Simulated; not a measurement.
Task: PtS in space group P4_2/mmc (No. 131; Pt on 2c, S on 2e) is relaxed with r²SCAN (plane waves, PAW). What lattice parameters of the conventional cell result?

Result: a = 3.496 Å, c = 6.111 Å.

Task: Is it a metal or does it have a gap at this level?

Result: A gap of 0.78 eV, direct.

Measured, for comparison: gap (eV) 0.80 [room temperature; as given in M. J. van Setten, M. Giantomassi, X. Gonze et al., Physical review. B. (2017), arXiv:1709.07349] against 0.78 (no spin–orbit coupling). The calculation is for a static lattice.

The first step of the workflow began from a Materials Project structure, measured or hypothetical; the Crystallography Open Database files this formula in space group No. 131, but the cells were not matched. Its standing as an ambient phase is unchecked. Symmetry was held in the r²SCAN relaxation; its stability against distortions is not shown here. The run is not spin-polarised. Spin–orbit coupling is left out wherever it is not named.

Potentials: the earlier of the program's two PAW sets. The files were generated under PBE; for other functionals the program regenerates the frozen cores, and for LDA and PBEsol the local potential too.
